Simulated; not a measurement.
In DFT-r²SCAN with PAW potentials, PtS in the tetragonal phase (P4_2/mmc; Pt on 2c, S on 2e) relaxes to a = 3.496 Å, c = 6.111 Å. Pt has 4 nearest neighbours from 2.32 Å (square planar); S has 4 nearest neighbours from 2.32 Å (tetrahedral). Against the elements it lies at -0.55 eV/atom, with no fitted shifts.

The Kohn–Sham gap is 0.79 eV (direct). The valence maximum lies at M and the conduction minimum at M. The screened hybrid HSE06 puts the gap at 1.76 eV. Gap from r²SCAN with spin–orbit coupling: 0.70 eV. The electron mass is 0.78, 1.4, 1.4 mₑ (principal values).

An equation-of-state fit gives a bulk modulus of 135 GPa. Bader charges are Pt +0.31, S -0.31 e.

Measured, for comparison: gap (eV) 0.80 [room temperature; as given in M. J. van Setten, M. Giantomassi, X. Gonze et al., Physical review. B. (2017), arXiv:1709.07349] against 0.79 (0.70 with spin–orbit coupling); HSE06 1.76. The calculation is for a static lattice.

The workflow started from a Materials Project entry (that database holds measured and hypothetical structures alike); the Crystallography Open Database files this formula in space group No. 131, but the cells were not matched. Whether it is the stable phase at ambient conditions was not checked. Symmetry was held in the r²SCAN relaxation; its stability against distortions is not shown here. No spin polarisation was allowed. The references are the lowest solids computed at this level, not always the standard phases. Scalar-relativistic: spin–orbit coupling is off unless named, which matters more the heavier the elements.

Potentials: the later of the program's two PAW sets.
